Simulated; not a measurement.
**Re, first-principles data**

Re:
```
CELL_PARAMETERS angstrom
      2.75814     0.00000     0.00000
     -1.37907     2.38862     0.00000
      0.00000     0.00000     4.46137
ATOMIC_POSITIONS crystal
  Re 0.33333 0.66667 0.25000
  Re 0.66667 0.33333 0.75000
```

Space group P6_3/mmc (No. 194), hcp (Mg type); conventional cell a = 2.758 Å, b = 2.758 Å, c = 4.461 Å, α = 90.00°, β = 90.00°, γ = 120.00°.

Method: the unnamed program at the r²SCAN level (PAW). The cell and atoms are relaxed at this level. Other levels are named where they apply.

### Cell and energy

* **Volume per atom**: 14.70 Å³
* **Density**: 21.04 g/cm³

### Electronic structure

- Electronic character: metallic (no gap)
- Density of states at the Fermi level: 0.71 states/eV per atom (mean over ±0.08 eV)
- Gap with spin–orbit coupling: none (metallic)

### Mechanics

- Bulk modulus (Birch–Murnaghan fit): 388 GPa
- Pressure derivative B′: 4.3
- Elastic constants (relaxed ions, GPa): C11 = 636, C12 = 294, C13 = 235, C33 = 695, C44 = 164
- Mechanical stability: stable (all eigenvalues of C positive)
- Hill bulk and shear moduli: 388 and 178 GPa
- Young's modulus: 464 GPa
- Poisson's ratio: 0.30
- Debye temperature from the elastic constants: 395 K

### Phonons

- Highest zone-centre frequency = 117 cm⁻¹
- Zone-centre stability = no imaginary mode at Γ

Measured values beside these (the calculation is for a static lattice, so differences also hold thermal and zero-point effects unless the basis says static lattice):

```tsv
quantity	measured	r²SCAN	basis and source
V (Å³/atom)	14.62	14.70	static lattice; 0 K; as given in K. Lejaeghere, V. Van Speybroeck, G. Van Oost et al., Critical reviews in solid state and materials sciences (2013), arXiv:1204.2733
B₀ (GPa)	369	388	static lattice; 0 K; zero-point energy and finite temperature contributions removed; as given in Vázquez-Parga, Fernández-Martínez, Viñes, J. Chem. Theory Comput. (2023), doi:10.1021/acs.jctc.3c00612
C11 (GPa)	616	636	temperature not stated; as given in Michael J. Mehl, Dimitrios A. Papaconstantopoulos, Physical review. B, Condensed matter (1996), arXiv:mtrl-th/9602003
C12 (GPa)	273	294	temperature not stated; as given in Michael J. Mehl, Dimitrios A. Papaconstantopoulos, Physical review. B, Condensed matter (1996), arXiv:mtrl-th/9602003
C13 (GPa)	206	235	temperature not stated; as given in Michael J. Mehl, Dimitrios A. Papaconstantopoulos, Physical review. B, Condensed matter (1996), arXiv:mtrl-th/9602003
C33 (GPa)	683	695	temperature not stated; as given in Michael J. Mehl, Dimitrios A. Papaconstantopoulos, Physical review. B, Condensed matter (1996), arXiv:mtrl-th/9602003
C44 (GPa)	161	164	temperature not stated; as given in Michael J. Mehl, Dimitrios A. Papaconstantopoulos, Physical review. B, Condensed matter (1996), arXiv:mtrl-th/9602003
```

The cell was relaxed with r²SCAN under the symmetry of its start. No spin polarisation was allowed. As this level gives no gap, shear constants depend on the k-mesh and smearing (Fermi–Dirac, 0.1 eV here). As this level gives no gap, phonon frequencies hold no LO–TO term and depend on the k-mesh and smearing (Fermi–Dirac, 0.1 eV here). Axis ratios of metals converge slowly with the k-mesh, so a and c are less sure than the volume. Scalar-relativistic: spin–orbit coupling is off unless named, which matters more the heavier the elements.

Potentials: the earlier of the program's two PAW sets. The files were generated under PBE; for other functionals the program regenerates the frozen cores, and for LDA and PBEsol the local potential too.
